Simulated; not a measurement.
A calculation on rock-salt NaCl returned lattice constant a 5.696 Å, bulk modulus 23.6 GPa.

For reference: lattice constant a 5.569 Å (measured, static lattice: zero-point anharmonic expansion removed; as tabulated in Mejia-Rodriguez and Trickey (2018), arXiv:1807.09216); bulk modulus 27.6 GPa (measured, 0 K value with the zero-point phonon effect removed; as tabulated in Mejia-Rodriguez and Trickey (2018), arXiv:1807.09216).

Which level of theory produced these numbers?
A) PBE0
B) PBE
C) LDA
D) PBEsol

B, PBE

The others give: LDA 5.464 Å, 32.1 GPa; PBE0 5.649 Å, 25.1 GPa; PBEsol 5.602 Å, 25.8 GPa.

Unless a cell is named, each level is at its own relaxed cell (LDA 20.39, PBE 23.10, PBE0 22.53, PBEsol 21.98 Å³/atom).

The program's density-functional and Hartree–Fock values are scalar-relativistic unless marked +SOC, with PAW data made under PBE.
